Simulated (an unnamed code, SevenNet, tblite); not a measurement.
# 2H WSe₂, lattice parameter a

Reference value: 3.282 Å (measured, 300 K, not corrected to a static lattice; as tabulated in arXiv:1605.07067).

```tsv
level (code)	value (Å)	difference (%)
GFN2-xTB (tblite)	3.398	+3.53
SevenNet-0	3.326	+1.34
LDA (unnamed code)	3.250	-0.98
PBE (unnamed code)	3.321	+1.19
rVV10 (unnamed code)	3.351	+2.10
```

Leaving aside SevenNet-0 (trained on DFT data): The reference is not for a static lattice or low temperature, so close values are not ranked against it. Off by more than 1.25 %, or 1.75 % on the side where a correction would as a rule narrow the miss (bounds picked here): GFN2-xTB (+3.53 %), rVV10 (+2.10 %).

The measured value isn't corrected to a static lattice, so vibrations enter the comparison. The crystal itself was run without spin with LDA, PBE, rVV10; a magnetic state was not tried in these runs. Density-functional levels without +SOC have no spin–orbit coupling. GFN2-xTB: the method was fitted mainly to molecules. GFN2-xTB: the run uses a supercell at the zone centre in place of a k mesh. SevenNet-0: like PBE, on whose data it was trained, it sets the layers wide apart (c = 14.86 Å, against 15.11 Å with PBE and 13.18 Å with rVV10). LDA: LDA has no dispersion term either, though it tends to give short spacings of layers, chains or molecules. PBE: for a layered or molecular solid the relaxed cell lies over 5 % above the published volume, where the minimum can be shallow. PBE: the cell comes from a level without a dispersion term, which matters for the spacing of layers, chains or molecules. The unnamed code's density-functional and Hartree–Fock values are scalar-relativistic unless marked +SOC, with PAW data made under PBE.

Machine-learned potentials (SevenNet-0) are trained on DFT data: a solid inside that data is no test of them.

Differences are worked out from the printed values.

The unnamed code is a first-principles code.
